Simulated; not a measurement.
# AlSiH (triplet): inputs that go wrong at scale of all distances = 1.778

2 inputs are run for AlSiH (triplet) as typed; the log has to tell whether the result can be used and what must change.

Computed with an electronic-structure code, Gaussian basis. Level: the settings change from run to run.

9 further runs of the same task are left out: 2 for a mislabelled method, 5 that didn't finish, 2 set aside as unsound or not needed.

**1. The system**

The geometry derives from a PBE0/def2-TZVP stationary point (not a proven minimum). All distances are scaled together.

3 atoms, charge 0, spin multiplicity 3.

Atoms are counted from 1 here; the program's logs count them from 0.

No contacts short enough for the rule that draws bonds.

**2. Attempt 1**

The input, in.yaml:

```yaml
crystal:
  periodic: [false, false, false]
  atoms:
    - {symbol: Si, position_ang: [0.000000, 0.000000, 3.713531]}
    - {symbol: Al, position_ang: [0.000000, 0.000000, -0.435374]}
    - {symbol: H, position_ang: [0.000000, 0.000000, -3.278157]}
basis:
  gaussian: {orbitals: 6-31G}
magnetization: {spin_polarized: true, initial_magnetization: 3}
hamiltonian: {xc: {name: PBE0}}
correlation: {method: bccd_t, electrons: outside_noble_gas}
scf: {lower_state_search: light}
output: {forces: true}
```

Run with:

```sh
dft run in.yaml --threads 1 --pin off --events-out ev --progress --plain --max-ram 2393MiB
```

Log:

```text
Error: a molecule whose nuclei and cores have a total charge of 28 cannot have a net charge of 0 together with 3 unpaired electrons
```

It took 0.03 s on 1 thread of Arm Neoverse V1, shared host.

**Diagnosis.** The run was refused. The number of unpaired electrons doesn't fit the electron count. Fix: make charge and initial_magnetization agree.

**3. Attempt 2**

The input, in.yaml:

```yaml
crystal:
  periodic: [false, false, false]
  atoms:
    - {symbol: Si, position_ang: [0.000000, 0.000000, 3.713531]}
    - {symbol: Al, position_ang: [0.000000, 0.000000, -0.435374]}
    - {symbol: H, position_ang: [0.000000, 0.000000, -3.278157]}
basis:
  gaussian: {orbitals: aug-cc-pVTZ}
magnetization: {spin_polarized: false, initial_magnetization: 2}
correlation: {method: ccsdtq, electrons: all}
scf: {omitted_lower_state_checks: [cluster_reference]}
output: {forces: true}
```

The command is unchanged.

Log:

```text
Functional definition: HF
  name "HF"
  cite "Fock, Z. Phys. 61, 126 (1930) doi:10.1007/BF01340294"
  parent pbe
  exchange = exact_x
  correlation = 0
these checks for a lower state are left out or cut short: cluster_reference
1373 factors; integrals over basis functions are off by at most 2.5e-7 eV
mean field evaluation 1: about -14453.8826 eV, gradient 1.1e1 eV
mean field evaluation 2: about -14453.8831 eV, gradient 1.1e1 eV
mean field evaluation 4: about -14455.0714 eV, gradient 5.4e0 eV
mean field evaluation 8: about -14455.5487 eV, gradient 3.9e-1 eV
mean field evaluation 16: about -14455.5502 eV, gradient 2.6e-6 eV
mean field evaluation 32: about -14455.5918 eV, gradient 1.7e-3 eV
mean field evaluation 64: about -14455.5502 eV, gradient 3.8e-4 eV
mean field -14455.59180492 eV, -531.2332004787 hartree, gradient 1.2e-6 eV, S^2 2.000000; 7 other end points of the search recorded, 0 dependent functions left out
reference -14455.59180492 eV, -531.2332004787 hartree; 15, 13 occupied and 108, 110 virtual orbitals, 1373 factors
```

It took 99 s on 1 thread of Arm Neoverse V1, shared host.

**Diagnosis.** The run was cut at its time limit. The job is too large for the time given. Cure: a smaller basis or space, or a lower level; a longer limit helps only where the log shows it near its end.

**4. How the runs ended**

| attempt | level | ended | cause | time |
| --- | --- | --- | --- | --- |
| 1 | BCCD(T)/6-31G | refused | the number of unpaired electrons doesn't fit the electron count | 0.03 s |
| 2 | CCSDTQ on ROHF/aug-cc-pVTZ | cut at its time limit | the job is too large for the time given | 99 s |

1 refused, 1 cut at its time limit.
